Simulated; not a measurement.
**BH2− (singlet): wave-function methods side by side at scale of all distances = 1.296, 6-31++G****

How much of the correlation energy of BH2− (singlet) does each wave-function method recover here?

The runs use an electronic-structure code, Gaussian basis; 6-31++G**, core rule «outside noble gas», up to 1 orbitals frozen.

Plan: UHF; CCSD(T) on RHF; CCSD(T) on UHF; BCCD(T) on RHF; CISD; CCSDT(Q) on RHF; CCSDT(Q) on UHF; CCSDTQ on RHF; CASSCF and MRCISD+Q, 2 electrons in 2 orbitals; CASSCF and NEVPT2, 2 electrons in 2 orbitals; CASSCF and MRCISD+Q, 6 electrons in 6 orbitals; CASSCF and NEVPT4(SD), 6 electrons in 6 orbitals; CASSCF and NEVPT2, 6 electrons in 6 orbitals; Full CI.

14 further runs of the same task are left out: 9 that didn't finish, 5 set aside as unsound or not needed.

**1. The system**

The geometry derives from a PBE0/def2-TZVPD stationary point (not a proven minimum). All distances are scaled together.

3 atoms, charge -1, spin multiplicity 1.

Atoms are counted from 1 here; the program's logs count them from 0.

No contacts short enough for the rule that draws bonds.

In the tables R marks a restricted determinant and U an unrestricted one; 'pair' is the active space of 2 electrons in 2 orbitals; 'valence' is the active space of 6 electrons in 6 orbitals; energies count from the table's Hartree-Fock row.

**2. UHF**

Input file in.yaml:

```yaml
crystal:
  periodic: [false, false, false]
  atoms:
    - {symbol: B, position_ang: [0.000000, -0.159885, 0.000000]}
    - {symbol: H, position_ang: [0.000000, 0.857451, -1.255922]}
    - {symbol: H, position_ang: [0.000000, 0.857451, 1.255922]}
basis:
  gaussian: {orbitals: "6-31++G**"}
total_charge: -1
magnetization: {spin_polarized: true, initial_magnetization: 0}
hamiltonian: {xc: hf}
output: {orbitals: {seedname: orbitals}}
```

Run with:

```sh
> dft run in.yaml --threads 1 --pin off --events-out ev --progress --plain --max-ram 2393MiB
```

Log:

```text
Functional definition: HF
  name "HF"
  cite "Fock, Z. Phys. 61, 126 (1930) doi:10.1007/BF01340294"
  parent pbe
  exchange = exact_x
  correlation = 0
349 factors; their error is unknown
mean field evaluation 1: about -697.2126 eV, gradient 8.1e0 eV
mean field evaluation 2: about -698.1614 eV, gradient 3.3e0 eV
mean field evaluation 4: about -698.3419 eV, gradient 3.1e-1 eV
mean field evaluation 8: about -698.3421 eV, gradient 8.3e-4 eV
mean field evaluation 16: about -698.3707 eV, gradient 1.6e0 eV
mean field evaluation 32: about -698.3421 eV, gradient 1.8e-5 eV
mean field evaluation 64: about -698.3418 eV, gradient 1.1e-1 eV
mean field -698.50558578 eV, -25.6696068132 hartree, gradient 3.1e-5 eV, S^2 0.519475; 7 other end points of the search recorded, 0 dependent functions left out
reference -698.50558578 eV, -25.6696068132 hartree; 4, 4 occupied and 27, 27 virtual orbitals, 349 factors
Total energy: -698.50558578 eV, -25.6696068132 hartree
```

Wall time 0.18 s (1 thread of Arm Neoverse V1, shared host).

From the report: ⟨S²⟩ of the determinant 0.519 (pure singlet: 0.00). The determinant is far from a pure spin state, so its energy mixes those of several spin states (harmless only where they are near-degenerate, as at dissociation).

The unrestricted solution breaks the spin symmetry, so the restricted determinant is unstable here.

**3. CCSD(T) on RHF**

in.yaml: that of step 2 with these lines changed.

```diff
@@ -9,4 +9,4 @@
 total_charge: -1
-magnetization: {spin_polarized: true, initial_magnetization: 0}
-hamiltonian: {xc: hf}
-output: {orbitals: {seedname: orbitals}}
+magnetization: {spin_polarized: false}
+correlation: {method: ccsd_t, electrons: outside_noble_gas}
+output: {forces: true}
```

Same command.

Log, shortened:

```text
Functional definition: HF
  name "HF"
  cite "Fock, Z. Phys. 61, 126 (1930) doi:10.1007/BF01340294"
  parent pbe
[...]
283 factors; integrals over basis functions are off by at most 2.1e-4 eV
[...]
mean field -698.34206915 eV, -25.6635976880 hartree, gradient 9.1e-7 eV, S^2 0.000000; 3 other end points of the search recorded, 0 dependent functions left out; unrestricted orbitals would lower it
[...]
determinant -698.34206915 eV, -25.6635976880 hartree, with singles and doubles -701.57423227 eV, -25.7823774919 hartree
determinant -694.17146097 eV, -25.5103306642 hartree, with singles and doubles -697.81416338 eV, -25.6441975086 hartree
1 core orbitals not correlated: weight in the atoms' cores, before any rotation towards them, 1.000 or more for the frozen orbitals, at most 0.000 for the correlated occupied ones
reference -698.34206915 eV, -25.6635976880 hartree; 3, 3 occupied and 27, 27 virtual orbitals, 283 factors
second order -2.51220220 eV of doubles, -0.00000000 eV of singles
cycle   1  -3.23215230 eV  change    1.1e-5 eV  update   7.0e-4
[...]
cycle   7  -3.23226615 eV  change   -3.2e-6 eV  update   2.0e-6
perturbative correction -0.11015388 eV, -0.0040480803 hartree
[...]
Total energy: -701.68448918 eV, -25.7864293586 hartree
Atom 0 at     0.000000    -0.159885     0.000000 Å, force     0.000000     2.522142     0.000000 eV/Å
Atom 1 at     0.000000     0.857451    -1.255922 Å, force    -0.000000    -1.261071     1.980458 eV/Å
Atom 2 at     0.000000     0.857451     1.255922 Å, force    -0.000000    -1.261071    -1.980458 eV/Å
Dipole moment:    -0.000000     0.153745    -0.000000 e Å
```

Run time: 0.39 s. Hardware: 1 thread of Arm Neoverse V1, shared host.

From the report: correlation -3.3424 eV; T1 0.018; largest double amplitude 0.07.

**4. CCSD(T) on UHF**

in.yaml: that of step 3 with these lines changed.

```diff
@@ -9,3 +9,3 @@
 total_charge: -1
-magnetization: {spin_polarized: false}
+magnetization: {spin_polarized: true, initial_magnetization: 0}
 correlation: {method: ccsd_t, electrons: outside_noble_gas}
```

Launched as before.

Log, shortened:

```text
Functional definition: HF
  name "HF"
  cite "Fock, Z. Phys. 61, 126 (1930) doi:10.1007/BF01340294"
  parent pbe
[...]
283 factors; integrals over basis functions are off by at most 2.1e-4 eV
[...]
mean field -698.50558442 eV, -25.6696067635 hartree, gradient 5.9e-6 eV, S^2 0.519475; 13 other end points of the search recorded, 0 dependent functions left out
determinant -698.50558442 eV, -25.6696067635 hartree, with singles and doubles -701.48304966 eV, -25.7790265928 hartree
determinant -697.56144119 eV, -25.6349101397 hartree, with singles and doubles -700.58516887 eV, -25.7460300823 hartree
determinant -696.27228908 eV, -25.5875346734 hartree, with singles and doubles -699.00140761 eV, -25.6878279293 hartree
determinant -695.55932947 eV, -25.5613338909 hartree, with singles and doubles -698.16450406 eV, -25.6570722911 hartree
[...]
determinant -698.34206915 eV, -25.6635976880 hartree, with singles and doubles -701.57421596 eV, -25.7823768924 hartree
1 core orbitals not correlated: weight in the atoms' cores, before any rotation towards them, 1.000 or more for the frozen orbitals, at most 0.000 for the correlated occupied ones
reference -698.50558442 eV, -25.6696067635 hartree; 3, 3 occupied and 27, 27 virtual orbitals, 283 factors
second order -2.26331787 eV of doubles, -0.00000000 eV of singles
cycle   1  -2.98133030 eV  change   -3.9e-3 eV  update   1.2e-2
[...]
cycle  14  -3.05653727 eV  change    3.5e-7 eV  update   8.4e-7
perturbative correction -0.11238210 eV, -0.0041299661 hartree
[...]
Total energy: -701.67450379 eV, -25.7860624024 hartree
Atom 0 at     0.000000    -0.159885     0.000000 Å, force     0.000000     2.488789     0.000000 eV/Å
Atom 1 at     0.000000     0.857451    -1.255922 Å, force    -0.000000    -1.244394     1.975860 eV/Å
Atom 2 at     0.000000     0.857451     1.255922 Å, force    -0.000000    -1.244394    -1.975860 eV/Å
Dipole moment:    -0.000000     0.161209    -0.000000 e Å
```

Wall time 1.7 s (1 thread of Arm Neoverse V1, shared host).

From the report: ⟨S²⟩ of the determinant 0.519 (pure singlet: 0.00); correlation -3.1689 eV; T1 0.124; largest double amplitude 0.07. The determinant is far from a pure spin state, so its energy mixes those of several spin states (harmless only where they are near-degenerate, as at dissociation).

**5. BCCD(T) on RHF**

in.yaml: that of step 4 with these lines changed.

```diff
@@ -9,4 +9,3 @@
 total_charge: -1
-magnetization: {spin_polarized: true, initial_magnetization: 0}
-correlation: {method: ccsd_t, electrons: outside_noble_gas}
-output: {forces: true}
+magnetization: {spin_polarized: false}
+correlation: {method: bccd_t, electrons: outside_noble_gas}
```

Same command.

Log, shortened:

```text
Functional definition: HF
  name "HF"
  cite "Fock, Z. Phys. 61, 126 (1930) doi:10.1007/BF01340294"
  parent pbe
[...]
283 factors; integrals over basis functions are off by at most 2.1e-4 eV
[...]
mean field -698.34206915 eV, -25.6635976880 hartree, gradient 9.1e-7 eV, S^2 0.000000; 3 other end points of the search recorded, 0 dependent functions left out; unrestricted orbitals would lower it
[...]
determinant -698.34206915 eV, -25.6635976880 hartree, with singles and doubles -701.57423227 eV, -25.7823774919 hartree
determinant -694.17146097 eV, -25.5103306642 hartree, with singles and doubles -697.81416338 eV, -25.6441975086 hartree
1 core orbitals not correlated: weight in the atoms' cores, before any rotation towards them, 1.000 or more for the frozen orbitals, at most 0.000 for the correlated occupied ones
reference -698.34206915 eV, -25.6635976880 hartree; 3, 3 occupied and 27, 27 virtual orbitals, 283 factors
second order -2.51220220 eV of doubles, -0.00000000 eV of singles
cycle   1  -3.22532783 eV  change    6.8e-3 eV  update   6.8e-3
[...]
cycle   9  -3.22122775 eV  change   -1.5e-6 eV  update   1.5e-6
perturbative correction -0.12141805 eV, -0.0044620310 hartree
Total energy: -701.68471495 eV, -25.7864376554 hartree
```

Run time: 0.33 s. Hardware: 1 thread of Arm Neoverse V1, shared host.

From the report: correlation -3.3426 eV; largest double amplitude 0.07.

**6. CISD**

in.yaml: that of step 5 with these lines changed.

```diff
@@ -9,3 +9,2 @@
 total_charge: -1
-magnetization: {spin_polarized: false}
-correlation: {method: bccd_t, electrons: outside_noble_gas}
+correlation: {active_space: {ras: {orbitals: [3, 0, 27], electrons: 6, max_holes: 2, max_particles: 2}, fixed_orbitals: true}}
```

The command is unchanged.

Log:

```text
Functional definition: HF
  name "HF"
  cite "Fock, Z. Phys. 61, 126 (1930) doi:10.1007/BF01340294"
  parent pbe
  exchange = exact_x
  correlation = 0
283 factors; integrals over basis functions are off by at most 2.1e-4 eV
mean field evaluation 1: about -697.2136 eV, gradient 1.1e1 eV
mean field evaluation 2: about -697.2145 eV, gradient 1.1e1 eV
mean field evaluation 4: about -698.2843 eV, gradient 1.7e0 eV
mean field evaluation 8: about -698.3421 eV, gradient 8.2e-4 eV
mean field evaluation 16: about -694.1714 eV, gradient 2.2e-1 eV
mean field evaluation 32: about -694.1715 eV, gradient 3.2e-6 eV
mean field -698.34206915 eV, -25.6635976880 hartree, gradient 9.1e-7 eV, S^2 0.000000; 3 other end points of the search recorded, 0 dependent functions left out
reference -698.34206915 eV, -25.6635976880 hartree; 4, 4 occupied and 27, 27 virtual orbitals, 283 factors
state -701.42038955 eV, -25.7767238761 hartree
Total energy: -701.42038955 eV, -25.7767238761 hartree
```

Wall time 0.6 s (1 thread of Arm Neoverse V1, shared host).

From the report: 2,732 determinants.

**7. CCSDT(Q) on RHF**

in.yaml: that of step 6 with these lines changed.

```diff
@@ -9,2 +9,3 @@
 total_charge: -1
-correlation: {active_space: {ras: {orbitals: [3, 0, 27], electrons: 6, max_holes: 2, max_particles: 2}, fixed_orbitals: true}}
+magnetization: {spin_polarized: false}
+correlation: {method: ccsdt_q, electrons: outside_noble_gas}
```

Launched as before.

Log, shortened:

```text
Functional definition: HF
  name "HF"
  cite "Fock, Z. Phys. 61, 126 (1930) doi:10.1007/BF01340294"
  parent pbe
[...]
506 factors; integrals over basis functions are off by at most 1.0e-7 eV
[...]
mean field -698.34209996 eV, -25.6635988202 hartree, gradient 9.1e-7 eV, S^2 0.000000; 3 other end points of the search recorded, 0 dependent functions left out; unrestricted orbitals would lower it
[...]
determinant -698.34209996 eV, -25.6635988202 hartree, with singles and doubles -701.57427322 eV, -25.7823789966 hartree
determinant -694.17149592 eV, -25.5103319487 hartree, with singles and doubles -697.81419037 eV, -25.6441985008 hartree
1 core orbitals not correlated: weight in the atoms' cores, before any rotation towards them, 1.000 or more for the frozen orbitals, at most 0.000 for the correlated occupied ones
reference -698.34209996 eV, -25.6635988202 hartree; 3, 3 occupied and 27, 27 virtual orbitals, 506 factors
second order -2.51224952 eV of doubles, -0.00000000 eV of singles
cycle   1  -2.94674766 eV  change   -4.3e-1 eV  update   7.7e-2
[...]
cycle  17  -3.36756757 eV  change   -3.9e-7 eV  update   2.4e-7
perturbative correction -0.00236964 eV, -0.0000870827 hartree
Total energy: -701.71203716 eV, -25.7874417283 hartree
```

Run time: 0.97 s. Hardware: 1 thread of Arm Neoverse V1, shared host.

From the report: correlation -3.3699 eV; T1 0.018; largest double amplitude 0.07.

**8. CCSDT(Q) on UHF**

in.yaml: that of step 7 with these lines changed.

```diff
@@ -9,3 +9,3 @@
 total_charge: -1
-magnetization: {spin_polarized: false}
+magnetization: {spin_polarized: true, initial_magnetization: 0}
 correlation: {method: ccsdt_q, electrons: outside_noble_gas}
```

The command is unchanged.

Log, shortened:

```text
Functional definition: HF
  name "HF"
  cite "Fock, Z. Phys. 61, 126 (1930) doi:10.1007/BF01340294"
  parent pbe
[...]
506 factors; integrals over basis functions are off by at most 1.0e-7 eV
[...]
mean field -698.50562415 eV, -25.6696082235 hartree, gradient 5.7e-6 eV, S^2 0.519486; 13 other end points of the search recorded, 0 dependent functions left out
determinant -698.50562415 eV, -25.6696082235 hartree, with singles and doubles -701.48308566 eV, -25.7790279155 hartree
determinant -697.56147588 eV, -25.6349114145 hartree, with singles and doubles -700.58520440 eV, -25.7460313879 hartree
determinant -696.27233941 eV, -25.5875365229 hartree, with singles and doubles -699.00145276 eV, -25.6878295888 hartree
determinant -695.55934470 eV, -25.5613344505 hartree, with singles and doubles -698.16395923 eV, -25.6570522693 hartree
determinant -695.19911096 eV, -25.5480961049 hartree, with singles and doubles -697.95855462 eV, -25.6495037888 hartree
determinant -694.17149592 eV, -25.5103319487 hartree, with singles and doubles -697.81399248 eV, -25.6441912283 hartree
determinant -698.34209996 eV, -25.6635988202 hartree, with singles and doubles -701.57425736 eV, -25.7823784139 hartree
1 core orbitals not correlated: weight in the atoms' cores, before any rotation towards them, 1.000 or more for the frozen orbitals, at most 0.000 for the correlated occupied ones
reference -698.50562415 eV, -25.6696082235 hartree; 3, 3 occupied and 27, 27 virtual orbitals, 506 factors
second order -2.26334481 eV of doubles, -0.00000000 eV of singles
cycle   1  -2.66003345 eV  change   -4.0e-1 eV  update   7.3e-2
[...]
cycle  23  -3.20333529 eV  change    2.7e-7 eV  update   4.2e-7
perturbative correction -0.00376825 eV, -0.0001384807 hartree
Total energy: -701.71272769 eV, -25.7874671047 hartree
```

Run time: 7 s. Hardware: 1 thread of Arm Neoverse V1, shared host.

From the report: ⟨S²⟩ of the determinant 0.519 (pure singlet: 0.00); correlation -3.2071 eV; T1 0.144; largest double amplitude 0.09. The determinant is far from a pure spin state, so its energy mixes those of several spin states (harmless only where they are near-degenerate, as at dissociation).

**9. CCSDTQ on RHF**

in.yaml: that of step 8 with these lines changed.

```diff
@@ -9,3 +9,3 @@
 total_charge: -1
-magnetization: {spin_polarized: true, initial_magnetization: 0}
-correlation: {method: ccsdt_q, electrons: outside_noble_gas}
+magnetization: {spin_polarized: false}
+correlation: {method: ccsdtq, electrons: outside_noble_gas}
```

Launched as before.

Log, shortened:

```text
Functional definition: HF
  name "HF"
  cite "Fock, Z. Phys. 61, 126 (1930) doi:10.1007/BF01340294"
  parent pbe
[...]
506 factors; integrals over basis functions are off by at most 1.0e-7 eV
[...]
mean field -698.34209996 eV, -25.6635988202 hartree, gradient 9.1e-7 eV, S^2 0.000000; 3 other end points of the search recorded, 0 dependent functions left out; unrestricted orbitals would lower it
[...]
determinant -698.34209996 eV, -25.6635988202 hartree, with singles and doubles -701.57427322 eV, -25.7823789966 hartree
determinant -694.17149592 eV, -25.5103319487 hartree, with singles and doubles -697.81419037 eV, -25.6441985008 hartree
1 core orbitals not correlated: weight in the atoms' cores, before any rotation towards them, 1.000 or more for the frozen orbitals, at most 0.000 for the correlated occupied ones
reference -698.34209996 eV, -25.6635988202 hartree; 3, 3 occupied and 27, 27 virtual orbitals, 506 factors
second order -2.51224952 eV of doubles, -0.00000000 eV of singles
cycle   1  -2.94674766 eV  change   -4.3e-1 eV  update   7.7e-2
[...]
cycle  17  -3.37061689 eV  change    6.1e-8 eV  update   6.1e-7
Total energy: -701.71271685 eV, -25.7874667064 hartree
```

Wall time 14 s (1 thread of Arm Neoverse V1, shared host).

From the report: correlation -3.3706 eV; T1 0.018; largest double amplitude 0.07.

**10. CASSCF and MRCISD+Q, 2 electrons in 2 orbitals**

in.yaml: that of step 9 with these lines changed.

```diff
@@ -9,3 +9,2 @@
 total_charge: -1
-magnetization: {spin_polarized: false}
-correlation: {method: ccsdtq, electrons: outside_noble_gas}
+correlation: {method: fic_mrcisd_q, electrons: outside_noble_gas, active_space: {window: {electrons: 2, orbitals: 2}}}
```

Same command.

Log, shortened:

```text
Functional definition: HF
  name "HF"
  cite "Fock, Z. Phys. 61, 126 (1930) doi:10.1007/BF01340294"
  parent pbe
[...]
283 factors; integrals over basis functions are off by at most 2.1e-4 eV
[...]
mean field -698.34206915 eV, -25.6635976880 hartree, gradient 9.1e-7 eV, S^2 0.000000; 3 other end points of the search recorded, 0 dependent functions left out; unrestricted orbitals would lower it
reference -698.34206915 eV, -25.6635976880 hartree; 4, 4 occupied and 27, 27 virtual orbitals, 283 factors
state -698.86740084 eV, -25.6829032716 hartree
contracted CI cycle   1: correlation 0.00000000 eV, 0.0000000000 hartree, residual 1.18e1 eV
contracted CI cycle   2: correlation -2.45022926 eV, -0.0900442645 hartree, residual 2.58e0 eV
contracted CI cycle   3: correlation -2.60538541 eV, -0.0957461476 hartree, residual 9.51e-1 eV
[...]
contracted CI cycle   4: correlation -2.68270380 eV, -0.0985875462 hartree, residual 3.52e-1 eV
contracted CI cycle   5: correlation -2.68561989 eV, -0.0986947106 hartree, residual 1.20e-1 eV
contracted CI cycle   6: correlation -2.68600737 eV, -0.0987089503 hartree, residual 5.07e-2 eV
contracted CI cycle   7: correlation -2.68607419 eV, -0.0987114058 hartree, residual 1.95e-2 eV
contracted CI cycle   8: correlation -2.68608511 eV, -0.0987118072 hartree, residual 7.80e-3 eV
contracted CI cycle   9: correlation -2.68608697 eV, -0.0987118754 hartree, residual 3.86e-3 eV
contracted CI cycle  10: correlation -2.68608741 eV, -0.0987118915 hartree, residual 1.61e-3 eV
contracted CI cycle  11: correlation -2.68608747 eV, -0.0987118939 hartree, residual 5.73e-4 eV
state -698.80638308 eV, -25.6806609100 hartree; corrected -701.70181798 eV, -25.7870661800 hartree
state -698.86740084 eV, -25.6829032716 hartree; corrected -701.72357543 eV, -25.7878657519 hartree
Total energy: -701.72357543 eV, -25.7878657519 hartree
```

Wall time 0.57 s (1 thread of Arm Neoverse V1, shared host).

From the report: 4 determinants; active occupations 1.96, 0.04.

**11. CASSCF and NEVPT2, 2 electrons in 2 orbitals**

in.yaml: that of step 10 with these lines changed.

```diff
@@ -9,2 +9,2 @@
 total_charge: -1
-correlation: {method: fic_mrcisd_q, electrons: outside_noble_gas, active_space: {window: {electrons: 2, orbitals: 2}}}
+correlation: {method: sc_nevpt2, electrons: outside_noble_gas, active_space: {window: {electrons: 2, orbitals: 2}}}
```

The command is unchanged.

Log, shortened:

```text
Functional definition: HF
  name "HF"
  cite "Fock, Z. Phys. 61, 126 (1930) doi:10.1007/BF01340294"
  parent pbe
[...]
283 factors; integrals over basis functions are off by at most 2.1e-4 eV
[...]
mean field -698.34206915 eV, -25.6635976880 hartree, gradient 9.1e-7 eV, S^2 0.000000; 3 other end points of the search recorded, 0 dependent functions left out; unrestricted orbitals would lower it
reference -698.34206915 eV, -25.6635976880 hartree; 4, 4 occupied and 27, 27 virtual orbitals, 283 factors
state -698.86740084 eV, -25.6829032716 hartree
state -698.86740084 eV, -25.6829032716 hartree; corrected -700.93064354 eV, -25.7587260423 hartree
state -698.80638308 eV, -25.6806609100 hartree
state -698.80638308 eV, -25.6806609100 hartree; corrected -700.91120065 eV, -25.7580115291 hartree
state -698.86740084 eV, -25.6829032716 hartree; corrected -700.93064354 eV, -25.7587260423 hartree
Total energy: -700.93064354 eV, -25.7587260423 hartree
```

It took 0.27 s on 1 thread of Arm Neoverse V1, shared host.

From the report: 4 determinants; active occupations 1.96, 0.04.

(Part 1 of 2 ends here.)
